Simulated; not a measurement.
fcc Cu was calculated with PBE0 (plane waves, PAW).

Settings: plane-wave cutoff 460 eV, 16×16×16 k mesh, Fermi–Dirac smearing 0.05 eV, no spin polarisation, scalar-relativistic PAW data made under PBE.

Energies at three volumes about the minimum:

| V (Å³/atom) | E − E_lowest (meV/atom) |
|---|---|
| 11.663 | 2.80 |
| 11.851 | 0.00 |
| 12.261 | 2.41 |

Fit a parabola by hand: where is the minimum, what lattice constant follows, and what is the bulk modulus?

Slopes: (0.00 − 2.80)/(11.851 − 11.663) = -14.894 and (2.41 − 0.00)/(12.261 − 11.851) = 5.878 meV/Å³. Curvature E″ = 2 × (5.878 − (-14.894))/(12.261 − 11.663) = 69.472 meV/Å⁶. From the middle of the first interval, the slope vanishes at V0 = 11.7570 − (-14.894)/69.472 = 11.971 Å³/atom. B = V0 E″ = 11.971 × 69.472 meV/Å³ × 0.1602 GPa per meV/Å³ = 133 GPa. With 4 atoms in the cube, a = (4 × 11.971)^(1/3) = 3.631 Å. The full Birch–Murnaghan fit to all volumes gives V0 = 11.964 Å³/atom and B0 = 130 GPa.

Measured, for comparison: bulk modulus 144 GPa (0 K value with the zero-point phonon effect removed, sources range from 140 to 145; as tabulated in Mejia-Rodriguez and Trickey (2018), arXiv:1807.09216); lattice constant a 3.595 Å (low-temperature or extrapolated to 0 K; zero-point anharmonic expansion removed; as tabulated in Csonka et al. (2009), arXiv:0903.4037). Computed less measured: bulk modulus -10 % (-7 % to -10 % over the range).
